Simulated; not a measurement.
**CH₂B (quartet): PBE, BLYP, r2SCAN, B97M-V, PBE0, B3LYP over vertical spin and charge gaps, def2-QZVPP**

How well do these functionals follow the top wave-function level for CH₂B (quartet) over vertical spin and charge gaps?

Program: an electronic-structure code, Gaussian basis. Level of theory: def2-QZVPP, all electrons in the functionals. These are calculated values, not measurements.

Plan: PBE, BLYP, r2SCAN, B97M-V, PBE0, B3LYP, at charge 0, quartet; charge 0, doublet; charge 0, sextet; charge 1, triplet; charge 1, quintet.

### 1 What is computed

The geometry is a PBE0/def2-TZVP stationary point (not a proven minimum).

4 atoms, charge 0, spin multiplicity 4.

Atoms are counted from 1 here; the program's logs count them from 0.

Bond lengths: B1–C2 1.527 Å, B1–H3 1.203 Å, C2–H4 1.092 Å. Angles: C2–B1–H3 121.6°, B1–C2–H4 134.8°.

No dispersion term is added; B97M-V holds VV10 nonlocal correlation. B3LYP takes the VWN-RPA correlation.

The geometry shown and the zero of energy belong to the point charge 0, quartet. The yardstick, UCCSD(T), and other wave-function levels (R restricted, U unrestricted, valence and pair active spaces) come from earlier runs.

### 2 PBE, charge 0, quartet

in.yaml

```yaml
crystal:
  periodic: [false, false, false]
  atoms:
    - {symbol: B, position_ang: [0.000000, -0.104832, 0.802428]}
    - {symbol: C, position_ang: [0.000000, -0.044574, -0.723222]}
    - {symbol: H, position_ang: [0.000000, 0.894880, 1.472485]}
    - {symbol: H, position_ang: [0.000000, 0.760676, -1.461216]}
basis:
  gaussian: {orbitals: "def2-QZVPP.json"}
magnetization: {spin_polarized: true, initial_magnetization: 3}
hamiltonian: {xc: {name: PBE}}
output: {orbitals: {seedname: orbitals}}
```

Command:

```console
dft run in.yaml --threads 1 --pin off --events-out ev --progress --plain --max-ram 2393MiB
```

Standard output, shortened:

```text
Functional definition: PBE
  name "PBE"
  cite "Perdew, Burke & Ernzerhof, Phys. Rev. Lett. 77, 3865 (1996) doi:10.1103/PhysRevLett.77.3865"
  parent pbe
[...]
492 factors; their error is unknown
[...]
mean field -1737.42907930 eV, -63.8493409924 hartree, gradient 1.8e-5 eV, S^2 3.753720; 0 other end points of the search recorded, 0 dependent functions left out
reference -1737.42912486 eV, -63.8493426669 hartree; 8, 5 occupied and 166, 169 virtual orbitals, 492 factors
Total energy: -1737.42912486 eV, -63.8493426669 hartree
```

It took 2.5 s on 1 thread of Arm Neoverse V2, shared host.

From the report: ⟨S²⟩ of the determinant 3.754 (pure quartet: 3.75).

### 3 PBE, charge 0, doublet

Edit in.yaml of step 2 so:

```diff
@@ -9,3 +9,3 @@
   gaussian: {orbitals: "def2-QZVPP.json"}
-magnetization: {spin_polarized: true, initial_magnetization: 3}
+magnetization: {spin_polarized: true, initial_magnetization: 1}
 hamiltonian: {xc: {name: PBE}}
```

The command is unchanged.

Standard output, shortened:

```text
Functional definition: PBE
  name "PBE"
  cite "Perdew, Burke & Ernzerhof, Phys. Rev. Lett. 77, 3865 (1996) doi:10.1103/PhysRevLett.77.3865"
  parent pbe
[...]
492 factors; their error is unknown
[...]
mean field -1738.23928190 eV, -63.8791153889 hartree, gradient 7.8e-7 eV, S^2 1.059298; 9 other end points of the search recorded, 0 dependent functions left out
reference -1738.23932274 eV, -63.8791168898 hartree; 7, 6 occupied and 167, 168 virtual orbitals, 492 factors
Total energy: -1738.23932274 eV, -63.8791168898 hartree
```

Run time: 29 s. Hardware: 1 thread of Arm Neoverse V2, shared host; peak memory 0.27 GiB.

From the report: ⟨S²⟩ of the determinant 1.059 (pure doublet: 0.75).

From charge 0, quartet: -0.810 eV.

### 4 PBE, charge 0, sextet

Edit in.yaml of step 3 so:

```diff
@@ -9,3 +9,3 @@
   gaussian: {orbitals: "def2-QZVPP.json"}
-magnetization: {spin_polarized: true, initial_magnetization: 1}
+magnetization: {spin_polarized: true, initial_magnetization: 5}
 hamiltonian: {xc: {name: PBE}}
```

Launched as before.

Standard output, shortened:

```text
Functional definition: PBE
  name "PBE"
  cite "Perdew, Burke & Ernzerhof, Phys. Rev. Lett. 77, 3865 (1996) doi:10.1103/PhysRevLett.77.3865"
  parent pbe
[...]
492 factors; their error is unknown
[...]
mean field -1730.47806248 eV, -63.5938958360 hartree, gradient 7.9e-6 eV, S^2 8.753717; 0 other end points of the search recorded, 0 dependent functions left out
reference -1730.47810956 eV, -63.5938975663 hartree; 9, 4 occupied and 165, 170 virtual orbitals, 492 factors
Total energy: -1730.47810956 eV, -63.5938975663 hartree
```

It took 3.3 s on 1 thread of Arm Neoverse V2, shared host.

From the report: ⟨S²⟩ of the determinant 8.754 (pure sextet: 8.75).

From charge 0, quartet: +6.951 eV.

### 5 PBE, charge 1, triplet

Edit in.yaml of step 4 so:

```diff
@@ -9,3 +9,4 @@
   gaussian: {orbitals: "def2-QZVPP.json"}
-magnetization: {spin_polarized: true, initial_magnetization: 5}
+total_charge: 1
+magnetization: {spin_polarized: true, initial_magnetization: 2}
 hamiltonian: {xc: {name: PBE}}
```

The command is unchanged.

Standard output, shortened:

```text
Functional definition: PBE
  name "PBE"
  cite "Perdew, Burke & Ernzerhof, Phys. Rev. Lett. 77, 3865 (1996) doi:10.1103/PhysRevLett.77.3865"
  parent pbe
[...]
492 factors; their error is unknown
[...]
mean field -1729.18680026 eV, -63.5464428246 hartree, gradient 1.8e-5 eV, S^2 2.018212; 0 other end points of the search recorded, 0 dependent functions left out
reference -1729.18684009 eV, -63.5464442882 hartree; 7, 5 occupied and 167, 169 virtual orbitals, 492 factors
Total energy: -1729.18684009 eV, -63.5464442882 hartree
```

Wall time 3.5 s (1 thread of Arm Neoverse V2, shared host).

From the report: ⟨S²⟩ of the determinant 2.018 (pure triplet: 2.00).

From charge 0, quartet: +8.242 eV.

### 6 PBE, charge 1, quintet

Edit in.yaml of step 5 so:

```diff
@@ -10,3 +10,3 @@
 total_charge: 1
-magnetization: {spin_polarized: true, initial_magnetization: 2}
+magnetization: {spin_polarized: true, initial_magnetization: 4}
 hamiltonian: {xc: {name: PBE}}
```

Launched as before.

Standard output, shortened:

```text
Functional definition: PBE
  name "PBE"
  cite "Perdew, Burke & Ernzerhof, Phys. Rev. Lett. 77, 3865 (1996) doi:10.1103/PhysRevLett.77.3865"
  parent pbe
[...]
492 factors; their error is unknown
[...]
mean field -1724.16679685 eV, -63.3619611020 hartree, gradient 1.1e-5 eV, S^2 6.003037; 0 other end points of the search recorded, 0 dependent functions left out
reference -1724.16684122 eV, -63.3619627327 hartree; 8, 4 occupied and 166, 170 virtual orbitals, 492 factors
Total energy: -1724.16684122 eV, -63.3619627327 hartree
```

It took 3.1 s on 1 thread of Arm Neoverse V2, shared host.

From the report: ⟨S²⟩ of the determinant 6.003 (pure quintet: 6.00).

From charge 0, quartet: +13.262 eV.

### 7 BLYP, charge 0, quartet

Edit in.yaml of step 6 so:

```diff
@@ -9,5 +9,3 @@
   gaussian: {orbitals: "def2-QZVPP.json"}
-total_charge: 1
-magnetization: {spin_polarized: true, initial_magnetization: 4}
-hamiltonian: {xc: {name: PBE}}
-output: {orbitals: {seedname: orbitals}}
+magnetization: {spin_polarized: true, initial_magnetization: 3}
+hamiltonian: {xc: {name: BLYP}}
```

Launched as before.

Standard output, shortened:

```text
Functional definition: BLYP
  name "BLYP"
  cite "Becke, Phys. Rev. A 38, 3098 (1988) doi:10.1103/PhysRevA.38.3098"
  cite "Lee, Yang & Parr, Phys. Rev. B 37, 785 (1988) doi:10.1103/PhysRevB.37.785"
[...]
492 factors; their error is unknown
[...]
mean field -1739.37972650 eV, -63.9210259551 hartree, gradient 1.9e-5 eV, S^2 3.753193; 0 other end points of the search recorded, 0 dependent functions left out
reference -1739.38001743 eV, -63.9210366466 hartree; 8, 5 occupied and 166, 169 virtual orbitals, 492 factors
Total energy: -1739.38001743 eV, -63.9210366466 hartree
```

Run time: 2.9 s. Hardware: 1 thread of Arm Neoverse V2, shared host.

From the report: ⟨S²⟩ of the determinant 3.753 (pure quartet: 3.75).

### 8 BLYP, charge 0, doublet

Edit in.yaml of step 7 so:

```diff
@@ -9,3 +9,3 @@
   gaussian: {orbitals: "def2-QZVPP.json"}
-magnetization: {spin_polarized: true, initial_magnetization: 3}
+magnetization: {spin_polarized: true, initial_magnetization: 1}
 hamiltonian: {xc: {name: BLYP}}
```

The command is unchanged.

Standard output, shortened:

```text
Functional definition: BLYP
  name "BLYP"
  cite "Becke, Phys. Rev. A 38, 3098 (1988) doi:10.1103/PhysRevA.38.3098"
  cite "Lee, Yang & Parr, Phys. Rev. B 37, 785 (1988) doi:10.1103/PhysRevB.37.785"
[...]
492 factors; their error is unknown
[...]
mean field -1740.30162385 eV, -63.9549050578 hartree, gradient 1.3e-6 eV, S^2 0.976371; 6 other end points of the search recorded, 0 dependent functions left out
reference -1740.30190807 eV, -63.9549155025 hartree; 7, 6 occupied and 167, 168 virtual orbitals, 492 factors
Total energy: -1740.30190807 eV, -63.9549155025 hartree
```

Run time: 14 s. Hardware: 1 thread of Arm Neoverse V2, shared host; peak memory 0.26 GiB.

From the report: ⟨S²⟩ of the determinant 0.976 (pure doublet: 0.75).

From charge 0, quartet: -0.922 eV.

### 9 BLYP, charge 0, sextet

Edit in.yaml of step 8 so:

```diff
@@ -9,3 +9,3 @@
   gaussian: {orbitals: "def2-QZVPP.json"}
-magnetization: {spin_polarized: true, initial_magnetization: 1}
+magnetization: {spin_polarized: true, initial_magnetization: 5}
 hamiltonian: {xc: {name: BLYP}}
```

Same command.

Standard output, shortened:

```text
Functional definition: BLYP
  name "BLYP"
  cite "Becke, Phys. Rev. A 38, 3098 (1988) doi:10.1103/PhysRevA.38.3098"
  cite "Lee, Yang & Parr, Phys. Rev. B 37, 785 (1988) doi:10.1103/PhysRevB.37.785"
[...]
492 factors; their error is unknown
[...]
mean field -1732.13526169 eV, -63.6547967835 hartree, gradient 8.9e-6 eV, S^2 8.753610; 1 other end points of the search recorded, 0 dependent functions left out
reference -1732.13555027 eV, -63.6548073887 hartree; 9, 4 occupied and 165, 170 virtual orbitals, 492 factors
Total energy: -1732.13555027 eV, -63.6548073887 hartree
```

Run time: 4.3 s. Hardware: 1 thread of Arm Neoverse V2, shared host.

From the report: ⟨S²⟩ of the determinant 8.754 (pure sextet: 8.75).

From charge 0, quartet: +7.244 eV.

### 10 BLYP, charge 1, triplet

Edit in.yaml of step 9 so:

```diff
@@ -9,3 +9,4 @@
   gaussian: {orbitals: "def2-QZVPP.json"}
-magnetization: {spin_polarized: true, initial_magnetization: 5}
+total_charge: 1
+magnetization: {spin_polarized: true, initial_magnetization: 2}
 hamiltonian: {xc: {name: BLYP}}
```

The command is unchanged.

Standard output, shortened:

```text
Functional definition: BLYP
  name "BLYP"
  cite "Becke, Phys. Rev. A 38, 3098 (1988) doi:10.1103/PhysRevA.38.3098"
  cite "Lee, Yang & Parr, Phys. Rev. B 37, 785 (1988) doi:10.1103/PhysRevB.37.785"
[...]
492 factors; their error is unknown
[...]
mean field -1731.31124157 eV, -63.6245146028 hartree, gradient 5.0e-6 eV, S^2 2.014405; 0 other end points of the search recorded, 0 dependent functions left out
reference -1731.31150904 eV, -63.6245244323 hartree; 7, 5 occupied and 167, 169 virtual orbitals, 492 factors
Total energy: -1731.31150904 eV, -63.6245244323 hartree
```

Wall time 3.4 s (1 thread of Arm Neoverse V2, shared host).

From the report: ⟨S²⟩ of the determinant 2.014 (pure triplet: 2.00).

From charge 0, quartet: +8.069 eV.

### 11 BLYP, charge 1, quintet

Edit in.yaml of step 10 so:

```diff
@@ -10,3 +10,3 @@
 total_charge: 1
-magnetization: {spin_polarized: true, initial_magnetization: 2}
+magnetization: {spin_polarized: true, initial_magnetization: 4}
 hamiltonian: {xc: {name: BLYP}}
```

The command is unchanged.

Standard output, shortened:

```text
Functional definition: BLYP
  name "BLYP"
  cite "Becke, Phys. Rev. A 38, 3098 (1988) doi:10.1103/PhysRevA.38.3098"
  cite "Lee, Yang & Parr, Phys. Rev. B 37, 785 (1988) doi:10.1103/PhysRevB.37.785"
[...]
492 factors; their error is unknown
[...]
mean field -1726.12007436 eV, -63.4337427267 hartree, gradient 1.2e-5 eV, S^2 6.003101; 1 other end points of the search recorded, 0 dependent functions left out
reference -1726.12034968 eV, -63.4337528442 hartree; 8, 4 occupied and 166, 170 virtual orbitals, 492 factors
Total energy: -1726.12034968 eV, -63.4337528442 hartree
```

Wall time 4.3 s (1 thread of Arm Neoverse V2, shared host).

From the report: ⟨S²⟩ of the determinant 6.003 (pure quintet: 6.00).

From charge 0, quartet: +13.260 eV.

### 12 r2SCAN, charge 0, quartet

Edit in.yaml of step 11 so:

```diff
@@ -9,4 +9,3 @@
   gaussian: {orbitals: "def2-QZVPP.json"}
-total_charge: 1
-magnetization: {spin_polarized: true, initial_magnetization: 4}
-hamiltonian: {xc: {name: BLYP}}
+magnetization: {spin_polarized: true, initial_magnetization: 3}
+hamiltonian: {xc: {name: r2SCAN}}
```

Same command.

Standard output, shortened:

```text
Functional definition: r2SCAN
  name "r2SCAN"
  cite "Furness, Kaplan, Ning, Perdew & Sun, J. Phys. Chem. Lett. 11, 8208 (2020) doi:10.1021/acs.jpclett.0c02405"
  cite "Furness, Kaplan, Ning, Perdew & Sun, J. Phys. Chem. Lett. 11, 9248 (2020) doi:10.1021/acs.jpclett.0c03077"
  parent r2scan
[...]
492 factors; their error is unknown
[...]
mean field -1739.21076302 eV, -63.9148166618 hartree, gradient 6.1e-5 eV, S^2 3.756684; 0 other end points of the search recorded, 0 dependent functions left out
reference -1739.21078063 eV, -63.9148173089 hartree; 8, 5 occupied and 166, 169 virtual orbitals, 492 factors
Total energy: -1739.21078063 eV, -63.9148173089 hartree
```

It took 5 s on 1 thread of Arm Neoverse V2, shared host.

From the report: ⟨S²⟩ of the determinant 3.757 (pure quartet: 3.75).

### 13 r2SCAN, charge 0, doublet

Edit in.yaml of step 12 so:

```diff
@@ -9,3 +9,3 @@
   gaussian: {orbitals: "def2-QZVPP.json"}
-magnetization: {spin_polarized: true, initial_magnetization: 3}
+magnetization: {spin_polarized: true, initial_magnetization: 1}
 hamiltonian: {xc: {name: r2SCAN}}
```

Launched as before.

Standard output, shortened:

```text
Functional definition: r2SCAN
  name "r2SCAN"
  cite "Furness, Kaplan, Ning, Perdew & Sun, J. Phys. Chem. Lett. 11, 8208 (2020) doi:10.1021/acs.jpclett.0c02405"
  cite "Furness, Kaplan, Ning, Perdew & Sun, J. Phys. Chem. Lett. 11, 9248 (2020) doi:10.1021/acs.jpclett.0c03077"
  parent r2scan
[...]
492 factors; their error is unknown
[...]
mean field -1739.83914846 eV, -63.9379094005 hartree, gradient 1.3e-5 eV, S^2 1.352968; 10 other end points of the search recorded, 0 dependent functions left out
reference -1739.83916503 eV, -63.9379100094 hartree; 7, 6 occupied and 167, 168 virtual orbitals, 492 factors
Total energy: -1739.83916503 eV, -63.9379100094 hartree
```

It took 46 s on 1 thread of Arm Neoverse V2, shared host; peak memory 0.32 GiB.

From the report: ⟨S²⟩ of the determinant 1.353 (pure doublet: 0.75). The determinant is far from a pure spin state, so its energy mixes those of several spin states (harmless only where they are near-degenerate, as at dissociation).

From charge 0, quartet: -0.628 eV.

### 14 r2SCAN, charge 0, sextet

Edit in.yaml of step 13 so:

```diff
@@ -9,3 +9,3 @@
   gaussian: {orbitals: "def2-QZVPP.json"}
-magnetization: {spin_polarized: true, initial_magnetization: 1}
+magnetization: {spin_polarized: true, initial_magnetization: 5}
 hamiltonian: {xc: {name: r2SCAN}}
```

Same command.

Standard output, shortened:

```text
Functional definition: r2SCAN
  name "r2SCAN"
  cite "Furness, Kaplan, Ning, Perdew & Sun, J. Phys. Chem. Lett. 11, 8208 (2020) doi:10.1021/acs.jpclett.0c02405"
  cite "Furness, Kaplan, Ning, Perdew & Sun, J. Phys. Chem. Lett. 11, 9248 (2020) doi:10.1021/acs.jpclett.0c03077"
  parent r2scan
[...]
492 factors; their error is unknown
[...]
mean field -1732.35665269 eV, -63.6629327530 hartree, gradient 5.4e-5 eV, S^2 8.757714; 0 other end points of the search recorded, 0 dependent functions left out
reference -1732.35667166 eV, -63.6629334500 hartree; 9, 4 occupied and 165, 170 virtual orbitals, 492 factors
Total energy: -1732.35667166 eV, -63.6629334500 hartree
```

It took 5.5 s on 1 thread of Arm Neoverse V2, shared host.

From the report: ⟨S²⟩ of the determinant 8.758 (pure sextet: 8.75).

From charge 0, quartet: +6.854 eV.

### 15 r2SCAN, charge 1, triplet

Edit in.yaml of step 14 so:

```diff
@@ -9,3 +9,4 @@
   gaussian: {orbitals: "def2-QZVPP.json"}
-magnetization: {spin_polarized: true, initial_magnetization: 5}
+total_charge: 1
+magnetization: {spin_polarized: true, initial_magnetization: 2}
 hamiltonian: {xc: {name: r2SCAN}}
```

Launched as before.

Standard output, shortened:

```text
Functional definition: r2SCAN
  name "r2SCAN"
  cite "Furness, Kaplan, Ning, Perdew & Sun, J. Phys. Chem. Lett. 11, 8208 (2020) doi:10.1021/acs.jpclett.0c02405"
  cite "Furness, Kaplan, Ning, Perdew & Sun, J. Phys. Chem. Lett. 11, 9248 (2020) doi:10.1021/acs.jpclett.0c03077"
  parent r2scan
[...]
492 factors; their error is unknown
[...]
mean field -1730.77130933 eV, -63.6046724589 hartree, gradient 4.1e-5 eV, S^2 2.036395; 0 other end points of the search recorded, 0 dependent functions left out
reference -1730.77132257 eV, -63.6046729454 hartree; 7, 5 occupied and 167, 169 virtual orbitals, 492 factors
Total energy: -1730.77132257 eV, -63.6046729454 hartree
```

Wall time 5.5 s (1 thread of Arm Neoverse V2, shared host).

From the report: ⟨S²⟩ of the determinant 2.036 (pure triplet: 2.00).

From charge 0, quartet: +8.439 eV.

### 16 r2SCAN, charge 1, quintet

Edit in.yaml of step 15 so:

```diff
@@ -10,3 +10,3 @@
 total_charge: 1
-magnetization: {spin_polarized: true, initial_magnetization: 2}
+magnetization: {spin_polarized: true, initial_magnetization: 4}
 hamiltonian: {xc: {name: r2SCAN}}
```

Launched as before.

Standard output, shortened:

```text
Functional definition: r2SCAN
  name "r2SCAN"
  cite "Furness, Kaplan, Ning, Perdew & Sun, J. Phys. Chem. Lett. 11, 8208 (2020) doi:10.1021/acs.jpclett.0c02405"
  cite "Furness, Kaplan, Ning, Perdew & Sun, J. Phys. Chem. Lett. 11, 9248 (2020) doi:10.1021/acs.jpclett.0c03077"
  parent r2scan
[...]
492 factors; their error is unknown
[...]
mean field -1725.95479380 eV, -63.4276687780 hartree, gradient 3.1e-5 eV, S^2 6.006802; 0 other end points of the search recorded, 0 dependent functions left out
reference -1725.95480812 eV, -63.4276693042 hartree; 8, 4 occupied and 166, 170 virtual orbitals, 492 factors
Total energy: -1725.95480812 eV, -63.4276693042 hartree
```

Run time: 5.5 s. Hardware: 1 thread of Arm Neoverse V2, shared host.

From the report: ⟨S²⟩ of the determinant 6.007 (pure quintet: 6.00).

From charge 0, quartet: +13.256 eV.

### 17 B97M-V, charge 0, quartet

Edit in.yaml of step 16 so:

```diff
@@ -9,4 +9,3 @@
   gaussian: {orbitals: "def2-QZVPP.json"}
-total_charge: 1
-magnetization: {spin_polarized: true, initial_magnetization: 4}
-hamiltonian: {xc: {name: r2SCAN}}
+magnetization: {spin_polarized: true, initial_magnetization: 3}
+hamiltonian: {xc: {name: B97M-V}}
```

The command is unchanged.

Standard output, shortened:

```text
Functional definition: B97M-V
  name "B97M-V"
  cite "Mardirossian & Head-Gordon, J. Chem. Phys. 142, 074111 (2015) doi:10.1063/1.4907719"
  cite "Becke, J. Chem. Phys. 107, 8554 (1997) doi:10.1063/1.475007"
  cite "Vydrov & Van Voorhis, J. Chem. Phys. 133, 244103 (2010) doi:10.1063/1.3521275"
  # Of w^i u^j: cxij and so on, Table III.
[...]
  gx(w, u) = cx00 + cx01*u + cx02*u^2 + (cx10 + cx11*u)*w
[...]
  gos(w, u) = cos00 + cos01*u + cos03*u^3 + cos10*w + cos32*w^3*u^2
[...]
      + integral(e_c_pw_mod_opposite_spin*gos(b97_w_opposite, b97_u_opposite)) + vv10(b, c)
492 factors; their error is unknown
[...]
mean field -1740.45571071 eV, -63.9605676455 hartree, gradient 3.7e-5 eV, S^2 3.756276; 0 other end points of the search recorded, 0 dependent functions left out
reference -1740.45577546 eV, -63.9605700249 hartree; 8, 5 occupied and 166, 169 virtual orbitals, 492 factors
Total energy: -1740.45577546 eV, -63.9605700249 hartree
```

Wall time 8.5 s (1 thread of Arm Neoverse V2, shared host); peak memory 0.27 GiB.

From the report: ⟨S²⟩ of the determinant 3.756 (pure quartet: 3.75).

### 18 B97M-V, charge 0, doublet

Edit in.yaml of step 17 so:

```diff
@@ -9,3 +9,3 @@
   gaussian: {orbitals: "def2-QZVPP.json"}
-magnetization: {spin_polarized: true, initial_magnetization: 3}
+magnetization: {spin_polarized: true, initial_magnetization: 1}
 hamiltonian: {xc: {name: B97M-V}}
```

Same command.

Standard output, shortened:

```text
Functional definition: B97M-V
  name "B97M-V"
  cite "Mardirossian & Head-Gordon, J. Chem. Phys. 142, 074111 (2015) doi:10.1063/1.4907719"
  cite "Becke, J. Chem. Phys. 107, 8554 (1997) doi:10.1063/1.475007"
  cite "Vydrov & Van Voorhis, J. Chem. Phys. 133, 244103 (2010) doi:10.1063/1.3521275"
  # Of w^i u^j: cxij and so on, Table III.
[...]
  gx(w, u) = cx00 + cx01*u + cx02*u^2 + (cx10 + cx11*u)*w
[...]
  gos(w, u) = cos00 + cos01*u + cos03*u^3 + cos10*w + cos32*w^3*u^2
[...]
      + integral(e_c_pw_mod_opposite_spin*gos(b97_w_opposite, b97_u_opposite)) + vv10(b, c)
492 factors; their error is unknown
[...]
mean field -1741.19839734 eV, -63.9878608755 hartree, gradient 9.6e-6 eV, S^2 1.170265; 4 other end points of the search recorded, 0 dependent functions left out
reference -1741.19845588 eV, -63.9878630270 hartree; 7, 6 occupied and 167, 168 virtual orbitals, 492 factors
Total energy: -1741.19845588 eV, -63.9878630270 hartree
```

Run time: 54 s. Hardware: 1 thread of Arm Neoverse V2, shared host; peak memory 0.36 GiB.

From the report: ⟨S²⟩ of the determinant 1.170 (pure doublet: 0.75).

From charge 0, quartet: -0.743 eV.

### 19 B97M-V, charge 0, sextet

Edit in.yaml of step 18 so:

```diff
@@ -9,3 +9,3 @@
   gaussian: {orbitals: "def2-QZVPP.json"}
-magnetization: {spin_polarized: true, initial_magnetization: 1}
+magnetization: {spin_polarized: true, initial_magnetization: 5}
 hamiltonian: {xc: {name: B97M-V}}
```

Launched as before.

Standard output, shortened:

```text
Functional definition: B97M-V
  name "B97M-V"
  cite "Mardirossian & Head-Gordon, J. Chem. Phys. 142, 074111 (2015) doi:10.1063/1.4907719"
  cite "Becke, J. Chem. Phys. 107, 8554 (1997) doi:10.1063/1.475007"
  cite "Vydrov & Van Voorhis, J. Chem. Phys. 133, 244103 (2010) doi:10.1063/1.3521275"
  # Of w^i u^j: cxij and so on, Table III.
[...]
  gx(w, u) = cx00 + cx01*u + cx02*u^2 + (cx10 + cx11*u)*w
[...]
  gos(w, u) = cos00 + cos01*u + cos03*u^3 + cos10*w + cos32*w^3*u^2
[...]
      + integral(e_c_pw_mod_opposite_spin*gos(b97_w_opposite, b97_u_opposite)) + vv10(b, c)
492 factors; their error is unknown
[...]
mean field -1733.30171377 eV, -63.6976631071 hartree, gradient 8.0e-5 eV, S^2 8.757635; 0 other end points of the search recorded, 0 dependent functions left out
reference -1733.30178005 eV, -63.6976655429 hartree; 9, 4 occupied and 165, 170 virtual orbitals, 492 factors
Total energy: -1733.30178005 eV, -63.6976655429 hartree
```

Wall time 9 s (1 thread of Arm Neoverse V2, shared host); peak memory 0.27 GiB.

From the report: ⟨S²⟩ of the determinant 8.758 (pure sextet: 8.75).

From charge 0, quartet: +7.154 eV.

(Part 1 of 2 ends here.)
